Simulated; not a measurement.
Task: CsBr (CsCl type, space group No. 221) is relaxed with plane-wave PAW r²SCAN. What lattice parameters of the conventional cell result?

Result: a = 4.324 Å.

Task: Is it a metal or does it have a gap at this level?

Result: A gap of 5.19 eV.

Measured, for comparison: gap (eV) 7.30 [temperature not stated; as given in arXiv:cond-mat/9809176] against 5.19. The calculation is for a static lattice.

Space group Pm-3m (CsCl type). The cell was relaxed with r²SCAN under the symmetry of its start. Scalar-relativistic: spin–orbit coupling is off unless named, which matters more the heavier the elements.

Potentials: the later of the program's two PAW sets.
